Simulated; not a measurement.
Relaxed-ion elastic tensor of CdO (rock salt, Fm-3m) in GPa (Voigt order), DFT-LDA with PAW potentials; density 8.57 g/cm³, 12.45 Å³ per atom.

```
 239   124   124   0.0   0.0   0.0
 124   239   124   0.0   0.0   0.0
 124   124   239   0.0   0.0   0.0
 0.0   0.0   0.0  48.2   0.0   0.0
 0.0   0.0   0.0   0.0  48.2   0.0
 0.0   0.0   0.0   0.0   0.0  48.2
```

Is the crystal mechanically stable?

Yes: the smallest eigenvalue of C is 48.2 GPa.

Work out the Voigt, Reuss and Hill averages.

K_V = 162, K_R = 162, K_H = 162; G_V = 51.8, G_R = 51.5, G_H = 51.7 GPa.

Give Young's modulus, Poisson's ratio, Pugh's ratio and the universal anisotropy index.

E = 9KG/(3K + G) = 140 GPa; ν = 0.36; K/G = 3.15 (ductile by the Pugh limit of 1.75); A_U = 5G_V/G_R + K_V/K_R − 6 = 0.04.

Estimate the sound speeds and the Debye temperature.

v_l = √((K + 4G/3)/ρ) = 5200 m/s, v_t = √(G/ρ) = 2460 m/s, mean 2760 m/s; Θ = (h/k)(3n/4πV)^(1/3) v_m = 355 K.

Give the Zener ratio and Young's modulus along [100], [110] and [111].

A = 2C44/(C11 − C12) = 0.84; 1/E = S11 − 2(S11 − S12 − S44/2)Γ with Γ = 0, 1/4, 1/3 gives 154, 137, 132 GPa.

Solve the Christoffel equation for the three sound speeds along [100], [110], [111].

Eigenvalues of C_ijkl n_j n_l equal ρv². In km/s, slowest first: [100] 2.37, 2.37, 5.28; [110] 2.37, 2.59, 5.18; [111] 2.52, 2.52, 5.15.

The LDA relaxation kept the symmetry of its start. The measured gap is 0.84 eV (lower of two indirect gaps; 0 K or low temperature; 100 K; as given in E. Menéndez-Proupin, G. Gutiérrez, E. Palmero et al., Physical Review B (2004), arXiv:cond-mat/0405700), which this level misses. As this level gives no gap, shear constants depend on the k-mesh and smearing (Fermi–Dirac, 0.1 eV here).

Potentials: the earlier of the program's two PAW sets. The files were generated under PBE; for other functionals the program regenerates the frozen cores, and for LDA and PBEsol the local potential too.
